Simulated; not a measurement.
# AlSiH (triplet): correlated methods under varied settings at distance Si1–Al2 = 7.962 Å

Aim: run AlSiH (triplet) at one geometry under a spread of methods and options, and see what each costs and gives.

The runs use an electronic-structure code, Gaussian basis; the settings change from run to run.

17 further runs of the same task are left out: 13 that didn't finish, 4 set aside as unsound or not needed.

**1. The geometry**

The geometry derives from a PBE0/def2-TZVP stationary point (not a proven minimum). One bond is set to the value named and the two fragments are kept rigid.

3 atoms, charge 0, spin multiplicity 3.

Atoms are counted from 1 here; the program's logs count them from 0.

Bond lengths: Al2–H3 1.599 Å.

**2. CASCI(4,4)/6-31G**

Input file in.yaml:

```yaml
crystal:
  periodic: [false, false, false]
  atoms:
    - {symbol: Si, position_ang: [0.000000, 0.000000, 5.840955]}
    - {symbol: Al, position_ang: [0.000000, 0.000000, -2.121045]}
    - {symbol: H, position_ang: [0.000000, 0.000000, -3.719911]}
basis:
  gaussian: {orbitals: 6-31G}
magnetization: {spin_polarized: false, initial_magnetization: 2}
correlation: {active_space: {window: {electrons: 4, orbitals: 4}, fixed_orbitals: true}}
scf: {lower_state_search: light}
```

Launch:

```console
> dft run in.yaml --threads 1 --pin off --events-out ev --progress --plain --max-ram 2393MiB
```

Log:

```text
Functional definition: HF
  name "HF"
  cite "Fock, Z. Phys. 61, 126 (1930) doi:10.1007/BF01340294"
  parent pbe
  exchange = exact_x
  correlation = 0
310 factors; integrals over basis functions are off by at most 1.5e-4 eV
mean field evaluation 1: about -14455.7127 eV, gradient 6.1e0 eV
mean field evaluation 2: about -14455.7130 eV, gradient 6.0e0 eV
mean field evaluation 4: about -14456.1395 eV, gradient 4.0e-1 eV
mean field evaluation 8: about -14456.1410 eV, gradient 1.4e-4 eV
mean field evaluation 16: about -14456.1443 eV, gradient 7.6e-2 eV
mean field evaluation 32: about -14456.1494 eV, gradient 1.5e-7 eV
mean field evaluation 64: about -14456.1410 eV, gradient 1.0e-4 eV
mean field -14456.14941455 eV, -531.2536922546 hartree, gradient 6.4e-10 eV, S^2 2.000000; 7 other end points of the search recorded, 0 dependent functions left out
reference -14456.14941455 eV, -531.2536922546 hartree; 15, 13 occupied and 13, 15 virtual orbitals, 310 factors
state -14456.14941478 eV, -531.2536922630 hartree
Total energy: -14456.14941478 eV, -531.2536922630 hartree
```

It took 0.42 s on 1 thread of Arm Neoverse V1, shared host.

From the report: 10 determinants; active occupations 2.00, 1.00, 1.00, 0.00. 

**3. NEVPT4(SD)(4,5)/STO-3G**

Input file in.yaml:

```yaml
crystal:
  periodic: [false, false, false]
  atoms:
    - {symbol: Si, position_ang: [0.000000, 0.000000, 5.840955]}
    - {symbol: Al, position_ang: [0.000000, 0.000000, -2.121045]}
    - {symbol: H, position_ang: [0.000000, 0.000000, -3.719911]}
basis:
  gaussian: {orbitals: STO-3G}
magnetization: {spin_polarized: false, initial_magnetization: 2}
correlation: {method: fic_nevpt4_sd, electrons: all, active_space: {window: {electrons: 4, orbitals: 5}}}
accuracy: high
```

Same command.

Log:

```text
Functional definition: HF
  name "HF"
  cite "Fock, Z. Phys. 61, 126 (1930) doi:10.1007/BF01340294"
  parent pbe
  exchange = exact_x
  correlation = 0
270 factors; integrals over basis functions are off by at most 8.5e-9 eV
mean field evaluation 1: about -14284.4499 eV, gradient 9.6e0 eV
mean field evaluation 2: about -14284.4584 eV, gradient 9.5e0 eV
mean field evaluation 4: about -14285.0080 eV, gradient 2.0e-1 eV
mean field evaluation 8: about -14285.0071 eV, gradient 4.6e-5 eV
mean field evaluation 16: about -14285.0071 eV, gradient 4.1e-3 eV
mean field evaluation 32: about -14285.0071 eV, gradient 1.0e-3 eV
mean field evaluation 64: about -14285.0072 eV, gradient 3.3e-1 eV
mean field -14285.00773637 eV, -524.9643515854 hartree, gradient 1.5e-8 eV, S^2 2.000000; 9 other end points of the search recorded, 0 dependent functions left out
reference -14285.00773637 eV, -524.9643515854 hartree; 15, 13 occupied and 4, 6 virtual orbitals, 270 factors
state -14285.70881956 eV, -524.9901159175 hartree
state -14285.70881956 eV, -524.9901159175 hartree; corrected -14286.68410787 eV, -525.0259571019 hartree
Total energy: -14286.68410787 eV, -525.0259571019 hartree
```

Wall time 1.3 s (1 thread of Arm Neoverse V1, shared host).

From the report: 24 determinants; active occupations 1.92, 1.00, 1.00, 0.04, 0.04.

**4. CASSCF(2,3)/6-31G**

Input file in.yaml:

```yaml
crystal:
  periodic: [false, false, false]
  atoms:
    - {symbol: Si, position_ang: [0.000000, 0.000000, 5.840955]}
    - {symbol: Al, position_ang: [0.000000, 0.000000, -2.121045]}
    - {symbol: H, position_ang: [0.000000, 0.000000, -3.719911]}
basis:
  gaussian: {orbitals: 6-31G, point_charges: [{charge: 0.50, position_ang: [3.203, -0.797, -0.532]}]}
magnetization: {spin_polarized: false, initial_magnetization: 2}
correlation: {active_space: {window: {electrons: 2, orbitals: 3}, states: [{multiplicity: 3, weights: [0.5, 1, 1]}]}}
```

The command is unchanged.

Log, cut to the lines that bear on the results:

```text
Functional definition: HF
  name "HF"
  cite "Fock, Z. Phys. 61, 126 (1930) doi:10.1007/BF01340294"
  parent pbe
[...]
523 factors; integrals over basis functions are off by at most 8.8e-8 eV
[...]
mean field -14456.23335517 eV, -531.2567770155 hartree, gradient 2.4e-6 eV, S^2 2.000000; 9 other end points of the search recorded, 0 dependent functions left out
reference -14456.23335517 eV, -531.2567770155 hartree; 15, 13 occupied and 13, 15 virtual orbitals, 523 factors
state -14456.23244346 eV, -531.2567435108 hartree
state -14456.23177888 eV, -531.2567190878 hartree
state -14456.21130580 eV, -531.2559667161 hartree
Total energy: -14456.22372256 eV, -531.2564230237 hartree
```

It took 1 s on 1 thread of Arm Neoverse V1, shared host.

From the report: 9 determinants; active occupations (of the averaged states) 0.80, 0.60, 0.60.

**5. CISDT/6-31G**

Input file in.yaml:

```yaml
crystal:
  periodic: [false, false, false]
  atoms:
    - {symbol: Si, position_ang: [0.000000, 0.000000, 5.840955]}
    - {symbol: Al, position_ang: [0.000000, 0.000000, -2.121045]}
    - {symbol: H, position_ang: [0.000000, 0.000000, -3.719911]}
basis:
  gaussian: {orbitals: 6-31G}
magnetization: {spin_polarized: false, initial_magnetization: 2}
correlation: {active_space: {ras: {orbitals: [3, 2, 13], electrons: 8, max_holes: 3, max_particles: 3}, fixed_orbitals: true}}
output: {forces: true}
```

Launched as before.

Log, cut to the lines that bear on the results:

```text
Functional definition: HF
  name "HF"
  cite "Fock, Z. Phys. 61, 126 (1930) doi:10.1007/BF01340294"
  parent pbe
[...]
310 factors; integrals over basis functions are off by at most 1.5e-4 eV
[...]
mean field -14456.14941455 eV, -531.2536922546 hartree, gradient 6.4e-10 eV, S^2 2.000000; 7 other end points of the search recorded, 0 dependent functions left out
reference -14456.14941455 eV, -531.2536922546 hartree; 15, 13 occupied and 13, 15 virtual orbitals, 310 factors
state -14457.93867681 eV, -531.3194464298 hartree
[...]
Total energy: -14457.93867681 eV, -531.3194464298 hartree
Atom 0 at     0.000000     0.000000     5.840955 Å, force     0.000000    -0.000000    -0.003241 eV/Å
Atom 1 at     0.000000     0.000000    -2.121045 Å, force     0.000000    -0.000000     1.299293 eV/Å
Atom 2 at     0.000000     0.000000    -3.719911 Å, force    -0.000000     0.000000    -1.296052 eV/Å
Dipole moment:    -0.000000    -0.000000    -0.086131 e Å
```

Run time: 2.5 s. Hardware: 1 thread of Arm Neoverse V1, shared host.

From the report: 46,900 determinants.

**6. NEVPT2(2,3)/STO-3G**

Input file in.yaml:

```yaml
crystal:
  periodic: [false, false, false]
  atoms:
    - {symbol: Si, position_ang: [0.000000, 0.000000, 5.840955]}
    - {symbol: Al, position_ang: [0.000000, 0.000000, -2.121045]}
    - {symbol: H, position_ang: [0.000000, 0.000000, -3.719911]}
basis:
  gaussian: {orbitals: STO-3G}
magnetization: {spin_polarized: false, initial_magnetization: 2}
correlation: {method: sc_nevpt2, electrons: outside_noble_gas, active_space: {window: {electrons: 2, orbitals: 3}}}
```

Same command.

Log, cut to the lines that bear on the results:

```text
Functional definition: HF
  name "HF"
  cite "Fock, Z. Phys. 61, 126 (1930) doi:10.1007/BF01340294"
  parent pbe
[...]
191 factors; integrals over basis functions are off by at most 1.4e-5 eV
[...]
mean field -14285.00771875 eV, -524.9643509381 hartree, gradient 1.4e-6 eV, S^2 2.000000; 9 other end points of the search recorded, 0 dependent functions left out
reference -14285.00771875 eV, -524.9643509381 hartree; 15, 13 occupied and 4, 6 virtual orbitals, 191 factors
state -14285.00771875 eV, -524.9643509381 hartree
state -14285.00771875 eV, -524.9643509381 hartree; corrected -14285.85189432 eV, -524.9953738181 hartree
WARN: 1 active orbitals are nearly empty or full. The corrections depend on them more than the energy does, and are more stable in an active space without them
Total energy: -14285.85189432 eV, -524.9953738181 hartree
```

It took 0.42 s on 1 thread of Arm Neoverse V1, shared host.

From the report: 2 determinants; active occupations 1.00, 1.00, 0.00. The report marks this result as in doubt.

**7. CCSDT on ROHF/6-31G**

Input file in.yaml:

```yaml
crystal:
  periodic: [false, false, false]
  atoms:
    - {symbol: Si, position_ang: [0.000000, 0.000000, 5.840955]}
    - {symbol: Al, position_ang: [0.000000, 0.000000, -2.121045]}
    - {symbol: H, position_ang: [0.000000, 0.000000, -3.719911]}
basis:
  gaussian: {orbitals: 6-31G}
magnetization: {spin_polarized: false, initial_magnetization: 2}
correlation: {method: ccsdt, electrons: outside_noble_gas}
```

Same command.

Log, cut to the lines that bear on the results:

```text
Functional definition: HF
  name "HF"
  cite "Fock, Z. Phys. 61, 126 (1930) doi:10.1007/BF01340294"
  parent pbe
[...]
523 factors; integrals over basis functions are off by at most 8.8e-8 eV
[...]
mean field -14456.14944779 eV, -531.2536934764 hartree, gradient 4.5e-10 eV, S^2 2.000000; 13 other end points of the search recorded, 0 dependent functions left out
[...]
determinant -14456.14944779 eV, -531.2536934764 hartree, with singles and doubles -14458.02360827 eV, -531.3225676036 hartree
determinant -14456.14098820 eV, -531.2533825920 hartree, with singles and doubles -14458.01699110 eV, -531.3223244271 hartree
determinant -14453.42146165 eV, -531.1534418346 hartree, with singles and doubles -14455.29191269 eV, -531.2221796425 hartree
determinant -14453.41637994 eV, -531.1532550854 hartree, with singles and doubles -14455.28874009 eV, -531.2220630517 hartree
determinant -14453.41441224 eV, -531.1531827737 hartree, with singles and doubles -14455.28702211 eV, -531.2219999171 hartree
determinant -14456.14944779 eV, -531.2536934764 hartree, with singles and doubles -14458.02373665 eV, -531.3225723215 hartree
determinant -14456.14098820 eV, -531.2533825920 hartree, with singles and doubles -14458.01712279 eV, -531.3223292666 hartree
10 core orbitals not correlated: weight in the atoms' cores, before any rotation towards them, 1.000 or more for the frozen orbitals, at most 0.000 for the correlated occupied ones
reference -14456.14944779 eV, -531.2536934764 hartree; 5, 3 occupied and 13, 15 virtual orbitals, 523 factors
second order -1.17846584 eV of doubles, -0.00000209 eV of singles
cycle   1  -1.58901758 eV  change   -4.1e-1 eV  update   7.5e-2
[...]
cycle  14  -1.88950883 eV  change    7.5e-7 eV  update   6.8e-7
Total energy: -14458.03895663 eV, -531.3231316453 hartree
```

Wall time 3.1 s (1 thread of Arm Neoverse V1, shared host).

From the report: correlation -1.8895 eV; T1 0.011; largest double amplitude 0.11.

**8. HF/cc-pVDZ**

Input file in.yaml:

```yaml
crystal:
  periodic: [false, false, false]
  atoms:
    - {symbol: Si, position_ang: [0.000000, 0.000000, 5.840955]}
    - {symbol: Al, position_ang: [0.000000, 0.000000, -2.121045]}
    - {symbol: H, position_ang: [0.000000, 0.000000, -3.719911]}
basis:
  gaussian: {orbitals: cc-pVDZ}
magnetization: {spin_polarized: true, initial_magnetization: 2}
hamiltonian: {xc: hf}
accuracy: high
scf: {lower_state_search: off}
output: {orbitals: {seedname: orbitals}}
```

Same command.

Log:

```text
Functional definition: HF
  name "HF"
  cite "Fock, Z. Phys. 61, 126 (1930) doi:10.1007/BF01340294"
  parent pbe
  exchange = exact_x
  correlation = 0
these checks for a lower state are left out or cut short: stability, starts, cluster_reference, orbital_swaps, neighbouring_geometries, increment
723 factors; integrals over basis functions are off by at most 4.9e-8 eV
mean field evaluation 1: about -14457.0095 eV, gradient 5.7e0 eV
mean field evaluation 2: about -14457.0112 eV, gradient 5.7e0 eV
mean field evaluation 4: about -14457.4919 eV, gradient 3.8e-1 eV
mean field evaluation 8: about -14457.4962 eV, gradient 1.5e-3 eV
mean field -14457.49618762 eV, -531.3031852520 hartree, gradient 1.8e-8 eV, S^2 2.010954; 0 other end points of the search recorded, 0 dependent functions left out
reference -14457.49618762 eV, -531.3031852520 hartree; 15, 13 occupied and 26, 28 virtual orbitals, 723 factors
Total energy: -14457.49618762 eV, -531.3031852520 hartree
Checks for a lower state left out: stability, starts, cluster_reference, orbital_swaps, neighbouring_geometries, increment
```

Run time: 0.69 s. Hardware: 1 thread of Arm Neoverse V1, shared host.

From the report: ⟨S²⟩ of the determinant 2.011 (pure triplet: 2.00).

**9. NEVPT2(2,5)/6-31G***

Input file in.yaml:

```yaml
crystal:
  periodic: [false, false, false]
  atoms:
    - {symbol: Si, position_ang: [0.000000, 0.000000, 5.840955]}
    - {symbol: Al, position_ang: [0.000000, 0.000000, -2.121045]}
    - {symbol: H, position_ang: [0.000000, 0.000000, -3.719911]}
basis:
  gaussian: {orbitals: "6-31G*"}
magnetization: {spin_polarized: false, initial_magnetization: 2}
correlation: {method: sc_nevpt2, electrons: outside_noble_gas, active_space: {window: {electrons: 2, orbitals: 5}}}
scf: {lower_state_search: off}
```

Same command.

Log, cut to the lines that bear on the results:

```text
Functional definition: HF
  name "HF"
  cite "Fock, Z. Phys. 61, 126 (1930) doi:10.1007/BF01340294"
  parent pbe
[...]
362 factors; integrals over basis functions are off by at most 6.8e-4 eV
[...]
mean field -14456.49477133 eV, -531.2663838822 hartree, gradient 3.7e-7 eV, S^2 2.000000; 0 other end points of the search recorded, 0 dependent functions left out
reference -14456.49477133 eV, -531.2663838822 hartree; 15, 13 occupied and 25, 27 virtual orbitals, 362 factors
state -14456.57433472 eV, -531.2693077828 hartree
state -14456.57433472 eV, -531.2693077828 hartree; corrected -14458.81144877 eV, -531.3515202079 hartree
WARN: 1 active orbitals are nearly empty or full. The corrections depend on them more than the energy does, and are more stable in an active space without them
Total energy: -14458.81144877 eV, -531.3515202079 hartree
Checks for a lower state left out: stability, starts, cluster_reference, orbital_swaps, neighbouring_geometries, increment
```

Wall time 1.2 s (1 thread of Arm Neoverse V1, shared host).

From the report: 6 determinants; active occupations 1.00, 1.00, 0.00, 0.00, 0.00. The report marks this result as in doubt.

**10. CCSD(T) on ROHF/6-31G**

Input file in.yaml:

```yaml
crystal:
  periodic: [false, false, false]
  atoms:
    - {symbol: Si, position_ang: [0.000000, 0.000000, 5.840955]}
    - {symbol: Al, position_ang: [0.000000, 0.000000, -2.121045]}
    - {symbol: H, position_ang: [0.000000, 0.000000, -3.719911]}
basis:
  gaussian: {orbitals: 6-31G, fitting: {mean_field: def2-universal-jkfit}, point_charges: [{charge: -0.50, position_ang: [3.397, 0.153, -0.228]}]}
magnetization: {spin_polarized: false, initial_magnetization: 2}
correlation: {method: ccsd_t, electrons: outside_noble_gas}
output: {forces: true}
```

Same command.

Log, cut to the lines that bear on the results:

```text
Functional definition: HF
  name "HF"
  cite "Fock, Z. Phys. 61, 126 (1930) doi:10.1007/BF01340294"
  parent pbe
[...]
274 factors; integrals over basis functions are off by at most 1.0e-1 eV
[...]
mean field -14456.21201296 eV, -531.2559927038 hartree, gradient 2.7e-6 eV, S^2 2.000000; 21 other end points of the search recorded, 0 dependent functions left out
[...]
determinant -14456.21201296 eV, -531.2559927038 hartree, with singles and doubles -14458.09756122 eV, -531.3252853242 hartree
determinant -14456.17878240 eV, -531.2547715033 hartree, with singles and doubles -14458.06545496 eV, -531.3241054411 hartree
determinant -14456.17631558 eV, -531.2546808494 hartree, with singles and doubles -14458.06339767 eV, -531.3240298369 hartree
determinant -14453.62108996 eV, -531.1607780398 hartree, with singles and doubles -14455.47422983 eV, -531.2288796740 hartree
[...]
10 core orbitals not correlated: weight in the atoms' cores, before any rotation towards them, 1.000 or more for the frozen orbitals, at most 0.000 for the correlated occupied ones
reference -14456.21201296 eV, -531.2559927038 hartree; 5, 3 occupied and 13, 15 virtual orbitals, 274 factors
second order -1.18159294 eV of doubles, -0.00004151 eV of singles
cycle   1  -1.88579311 eV  change    3.0e-6 eV  update   3.5e-6
[...]
cycle  20  -1.88579141 eV  change    1.4e-9 eV  update   1.3e-8
perturbative correction -0.01057622 eV, -0.0003886689 hartree
[...]
Total energy: -14458.10838059 eV, -531.3256829290 hartree
Atom 0 at     0.000000     0.000000     5.840955 Å, force     0.004346     0.000196    -0.010209 eV/Å
Atom 1 at     0.000000     0.000000    -2.121045 Å, force    -0.130178    -0.005863     1.579332 eV/Å
Atom 2 at     0.000000     0.000000    -3.719911 Å, force     0.151535     0.006825    -1.493663 eV/Å
Dipole moment:     0.186188     0.008386    -0.010748 e Å
```

It took 3.5 s on 1 thread of Arm Neoverse V1, shared host.

From the report: correlation -1.8964 eV; T1 0.011; largest double amplitude 0.11.

**11. The runs in one table**

Where basis and cores are those of an earlier FCI/6-31G run (-14458.0405 eV), and the state is the same kind, the miss against it is given. † marks a result that the program doubts.

| level | correlated | functions | energy (eV) | from FCI (meV) | time |
| --- | --- | --- | --- | --- | --- |
| CASCI(4,4)/6-31G |  | 28 | -14456.1494 | 1891.1 | 0.42 s |
| NEVPT4(SD)(4,5)/STO-3G | all | 19 | -14286.6841 |  | 1.3 s |
| CASSCF(2,3)/6-31G (mean of several states, beside a point charge) |  | 28 | -14456.2237 |  | 1 s |
| CISDT/6-31G | outside noble gas | 28 | -14457.9387 | 101.8 | 2.5 s |
| NEVPT2(2,3)/STO-3G † | outside noble gas | 19 | -14285.8519 |  | 0.42 s |
| CCSDT on ROHF/6-31G | outside noble gas | 28 | -14458.0390 | 1.6 | 3.1 s |
| HF/cc-pVDZ |  | 41 | -14457.4962 |  | 0.69 s |
| NEVPT2(2,5)/6-31G* † | outside noble gas | 40 | -14458.8114 |  | 1.2 s |
| CCSD(T) on ROHF/6-31G (beside a point charge) | outside noble gas | 28 | -14458.1084 |  | 3.5 s |

**12. Outcome**

```
quantity                                                 value
    runs                                                     9
quickest                              CASCI(4,4)/6-31G, 0.42 s
 slowest  CCSD(T) on ROHF/6-31G (beside a point charge), 3.5 s
```

What this shows: Total energies in different bases, with other cores or another treatment of relativity can't be set against each other. CCSD(T) on ROHF/6-31G (beside a point charge) took 8 times as long as CASCI(4,4)/6-31G; the jobs differ in more than the method. Among the correlated runs with a miss given, it spans +2 to +102 meV. Hartree-Fock, CASSCF and CASCI lack dynamic correlation by design.
